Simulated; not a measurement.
# SbSI (Pnma, No. 62): band gap by level of theory

The reference, 1.88 eV (measured, temperature not stated, not corrected to a static lattice, indirect; as tabulated in Butler et al. (2014), arXiv:1412.6929), is not set against levels without spin–orbit coupling, which matters for this solid.

| level (code) | value (eV) | cell (Å³/atom) |
|---|---|---|
| dielectric-dependent PBEsol hybrid | 1.96 | 28.99 |
| HSE06 | 2.36 | 32.87 |
| PBE0 | 2.86 | 28.99 |

Computed values are for a static lattice. Spin–orbit coupling is included only where a level's name says +SOC; with heavier elements it mostly lowers gaps and can invert bands.  The dielectric-dependent PBEsol hybrid took an exact-exchange fraction of 0.091 (1/ε∞ as computed). Dielectric-dependent PBEsol hybrid, HSE06, PBE0: the cell comes from a level without a dispersion term, which matters for the spacing of layers, chains or molecules. Values are at the PBEsol cell; HSE06 at the level's own relaxed cell. The program's density-functional and Hartree–Fock values are scalar-relativistic unless marked +SOC, with PAW data made under PBE.

The program is a first-principles code.
